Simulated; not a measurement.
In the unnamed program at the LDA level (PAW), BaZrO3 in the cubic perovskite structure (Pm-3m) relaxes to a = 4.147 Å. Ba has 12 nearest neighbours from 2.93 Å (cuboctahedral); Zr has 6 nearest neighbours from 2.07 Å (octahedral). Its formation energy from the elements is -3.48 eV/atom, with no fitted shifts.

The Kohn–Sham gap is 3.20 eV (indirect). The valence maximum lies at R and the conduction minimum at Γ.

An equation-of-state fit gives a bulk modulus of 175 GPa. The relaxed-ion elastic constants in GPa are C11 = 351, C12 = 87.4, C44 = 87.9. The elastic constants imply a Debye temperature near 547 K. Perturbation theory gives ε∞ = 4.91. Letting the ions move raises it to ε0 = 71.0. Born charges are O -2.95, Ba +2.75, Zr +6.10 e. The phonon dispersion is unstable, down to 75i cm⁻¹. Without the LO–TO term the highest mode at Γ lies at 15.80 THz.

Measured, for comparison: gap (eV) 5.30 [optical gap; temperature not stated; as given in Woong-Jhae Lee, Hyung Joon Kim, Jeonghun Kang et al., Annual Review of Materials Research (2017), arXiv:1707.09778] against 3.20 (no spin–orbit coupling); a (Å) 4.191 [temperature not stated; as given in arXiv:1010.1170] against 4.147; B₀ (GPa) 189 [temperature not stated; as given in M. Sepliarsky, R. Machado, S. Tinte et al., Physical review. B. (2023), arXiv:2212.03924] against 175. The calculation is for a static lattice.

Symmetry was held in the LDA relaxation. No spin polarisation was allowed. The references are the lowest solids computed at this level, not always the standard phases (solids in place of the gases). Scalar-relativistic: spin–orbit coupling is off unless named, which matters more the heavier the elements.

Potentials: the later of the program's two PAW sets.
